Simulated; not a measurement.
# PH4 (quartet): inputs that go wrong

3 inputs are run for PH4 (quartet) as typed; the log has to tell whether the result can be used and what must change.

Method: the settings change from run to run; program: unnamed code, Gaussian basis.

24 further runs of the same task are left out: 4 for a known fault of the program, 7 that didn't finish, 13 set aside as unsound or not needed.

## (1) The geometry

The geometry is a PBE0/def2-TZVPD stationary point (not a proven minimum) of the parent state, kept for this charge and spin.

5 atoms, charge 0, spin multiplicity 4.

Atoms are counted from 1 here; the program's logs count them from 0.

Bond lengths: P1–H2 1.511 Å, P1–H3 1.454 Å, P1–H4 1.454 Å, P1–H5 1.511 Å. Angles: H2–P1–H3 93.2°, H2–P1–H4 93.2°, H2–P1–H5 169.3°, H3–P1–H4 107.1°, H3–P1–H5 93.2°, H4–P1–H5 93.2°.

## (2) Input 1

The input, in.yaml:

```yaml
crystal:
  periodic: [false, false, false]
  atoms:
    - {symbol: P, position_ang: [0.041622, 0.000000, 0.000000]}
    - {symbol: H, position_ang: [0.182325, 0.000000, -1.504740]}
    - {symbol: H, position_ang: [-0.821841, 1.169392, 0.000000]}
    - {symbol: H, position_ang: [-0.821841, -1.169392, 0.000000]}
    - {symbol: H, position_ang: [0.182325, 0.000000, 1.504740]}
basis:
  gaussian: {orbitals: def2-SVP}
magnetization: {spin_polarized: true, initial_magnetization: 9}
correlation: {method: ccsd, electrons: outside_noble_gas}
```

Run with:

```console
> dft run in.yaml --threads 1 --pin off --events-out ev --progress --plain --max-ram 2393MiB
```

Log, cut to the lines that bear on the results:

```text
Functional definition: HF
  name "HF"
  cite "Fock, Z. Phys. 61, 126 (1930) doi:10.1007/BF01340294"
  parent pbe
[...]
370 factors; integrals over basis functions are off by at most 9.7e-4 eV
[...]
a density is far from that of the atoms, so the factors are made again for it
400 factors; integrals over basis functions are off by at most 1.1e-3 eV
[...]
mean field -9285.18651921 eV, -341.2243108555 hartree, gradient 1.5e-6 eV, S^2 24.750007; 16 other end points of the search recorded, 0 dependent functions left out
determinant -9285.18651921 eV, -341.2243108555 hartree, with singles and doubles -9286.44012625 eV, -341.2703800646 hartree
determinant -9284.81313566 eV, -341.2105892630 hartree, with singles and doubles -9286.08236419 eV, -341.2572325514 hartree
determinant -9283.91887242 eV, -341.1777256952 hartree, with singles and doubles -9285.03972309 eV, -341.2189161976 hartree
determinant -9283.85598499 eV, -341.1754146246 hartree, with singles and doubles -9285.23047788 eV, -341.2259263068 hartree
determinant -9283.77699312 eV, -341.1725117273 hartree, with singles and doubles -9285.05289240 eV, -341.2194001609 hartree
determinant -9285.18651921 eV, -341.2243108555 hartree, with singles and doubles -9286.44017866 eV, -341.2703819907 hartree
determinant -9284.81313566 eV, -341.2105892630 hartree, with singles and doubles -9286.08245936 eV, -341.2572360485 hartree
5 core orbitals not correlated: weight in the atoms' cores, before any rotation towards them, 1.000 or more for the frozen orbitals, at most 0.000 for the correlated occupied ones
reference -9285.18651921 eV, -341.2243108555 hartree; 9, 0 occupied and 24, 33 virtual orbitals, 400 factors
second order -0.96579578 eV of doubles, -0.00000000 eV of singles
cycle   1  -1.25365944 eV  change    1.1e-8 eV  update   7.3e-7
Total energy: -9286.44017865 eV, -341.2703819902 hartree
```

It took 3 s on 1 thread of Arm Neoverse V1, shared host.

What is wrong: The run converged, which proves nothing about the input. Far too many unpaired electrons are asked for. Its energy belongs to the state of multiplicity 10, not to the quartet that was meant. Fix: set initial_magnetization to that of the wanted state.

## (3) Input 2

The input, in.yaml:

```yaml
crystal:
  periodic: [false, false, false]
  atoms:
    - {symbol: P, position_ang: [0.041622, 0.000000, 0.000000]}
    - {symbol: H, position_ang: [0.182325, 0.000000, -1.504740]}
    - {symbol: H, position_ang: [-0.821841, 1.169392, 0.000000]}
    - {symbol: H, position_ang: [-0.821841, -1.169392, 0.000000]}
    - {symbol: H, position_ang: [0.182325, 0.000000, 1.504740]}
basis:
  gaussian: {orbitals: "6-31G*"}
magnetization: {spin_polarized: false, initial_magnetization: 3}
correlation: {active_space: {ras: {orbitals: [3, 3, 16], electrons: 10, max_holes: 2, max_particles: 2}, fixed_orbitals: true}}
```

Launched as before.

Log:

```text
Functional definition: HF
  name "HF"
  cite "Fock, Z. Phys. 61, 126 (1930) doi:10.1007/BF01340294"
  parent pbe
  exchange = exact_x
  correlation = 0
293 factors; integrals over basis functions are off by at most 9.5e-4 eV
mean field evaluation 1: about -9323.1825 eV, gradient 9.7e0 eV
mean field evaluation 2: about -9323.2640 eV, gradient 9.7e0 eV
mean field evaluation 4: about -9323.8821 eV, gradient 7.6e-1 eV
mean field evaluation 8: about -9323.8890 eV, gradient 6.1e-2 eV
mean field evaluation 16: about -9323.8823 eV, gradient 6.5e-1 eV
mean field evaluation 32: about -9323.8893 eV, gradient 1.9e-8 eV
mean field evaluation 64: about -9323.8891 eV, gradient 2.3e-2 eV
mean field evaluation 96: about -9323.8890 eV, gradient 1.3e-2 eV
a density is far from that of the atoms, so the factors are made again for it
326 factors; integrals over basis functions are off by at most 1.9e-4 eV
mean field evaluation 128: about -9323.8891 eV, gradient 5.1e-2 eV
mean field evaluation 160: about -9323.8843 eV, gradient 1.2e-1 eV
mean field evaluation 192: about -9323.8246 eV, gradient 1.7e0 eV
mean field -9323.88931906 eV, -342.6466125162 hartree, gradient 6.3e-8 eV, S^2 3.750000; 7 other end points of the search recorded, 0 dependent functions left out
reference -9323.88931906 eV, -342.6466125162 hartree; 11, 8 occupied and 16, 19 virtual orbitals, 326 factors
Error: 10 electrons in 22 orbitals form no window around the highest filled level of the reference
```

Wall time 0.69 s (1 thread of Arm Neoverse V1, shared host).

What is wrong: The run stopped with an error. The electron count of the restricted space is wrong. Cure: count the correlated electrons again.

## (4) Input 3

The input, in.yaml:

```yaml
crystal:
  periodic: [false, false, false]
  atoms:
    - {symbol: P, position_ang: [0.182325, 0.000000, -1.504740]}
    - {symbol: H, position_ang: [0.182325, 0.000000, -1.504740]}
    - {symbol: H, position_ang: [-0.821841, 1.169392, 0.000000]}
    - {symbol: H, position_ang: [-0.821841, -1.169392, 0.000000]}
    - {symbol: H, position_ang: [0.182325, 0.000000, 1.504740]}
basis:
  gaussian: {orbitals: cc-pVDZ}
magnetization: {spin_polarized: true, initial_magnetization: 3}
correlation: {method: ccsdt, electrons: valence}
```

Same command.

Log:

```text
Error: two nuclei lie on one point
```

It took 0.03 s on 1 thread of Arm Neoverse V1, shared host.

Diagnosis: The run was refused. One atom lies on top of another. The shortest distance is 0.00 Å, against 1.45 Å in the geometry of step 1. To mend it, restore its position.

## (5) Summary

| input | level | ended | cause | time |
| --- | --- | --- | --- | --- |
| 1 | CCSD on UHF/def2-SVP | converged | far too many unpaired electrons are asked for | 3 s |
| 2 | CISD/6-31G* | stopped by an error | the electron count of the restricted space is wrong | 0.69 s |
| 3 | CCSDT on UHF/cc-pVDZ | refused | one atom lies on top of another | 0.03 s |

1 converged, 1 stopped by an error, 1 refused. The input that converges on a wrong geometry or spin is the dangerous one: no error points at it, so geometry and ⟨S²⟩ have to be checked.
